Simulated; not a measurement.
### Question
Ga2Se3 in space group Cc (No. 9; Pearson symbol mS20) is relaxed with plane-wave PAW PBE. What lattice parameters of the conventional cell result?

### Answer
a = 6.805 Å, b = 11.983 Å, c = 6.766 Å, β = 108.6°.

### Question
Give the free coordinates with the occupied sites.

### Answer
In one choice of origin and axes:

```
atom  site  symmetry       x       y       z
----  ----  --------  ------  ------  ------
Ga      4a         1  0.4684  0.7492  0.4949
Ga      4a         1  0.0009  0.5854  0.4989
Se      4a         1  0.3373  0.0777  0.1133
Se      4a         1  0.3671  0.4137  0.1375
Se      4a         1  0.3561  0.7423  0.1077
```

### Question
Is it a metal or does it have a gap at this level?

### Answer
A gap of 1.04 eV, direct.

Measured, for comparison: gap (eV) 2.05 [compiled measured gap; temperature not stated; as given in Manish Kothakonda, Aaron D. Kaplan, Eric B. Isaacs et al., ACS Materials Au (2022), arXiv:2208.02841] against 1.04 (no spin–orbit coupling). The calculation is for a static lattice.

The workflow started from a Materials Project entry (that database holds measured and hypothetical structures alike); the Crystallography Open Database files this formula in space group No. 9, but the cells were not matched. Its standing as an ambient phase is unchecked. The cell was relaxed with PBE under the symmetry of its start; its stability against distortions is not shown here. Scalar-relativistic: spin–orbit coupling is off unless named, which matters more the heavier the elements.

Potentials: the later of the program's two PAW sets.
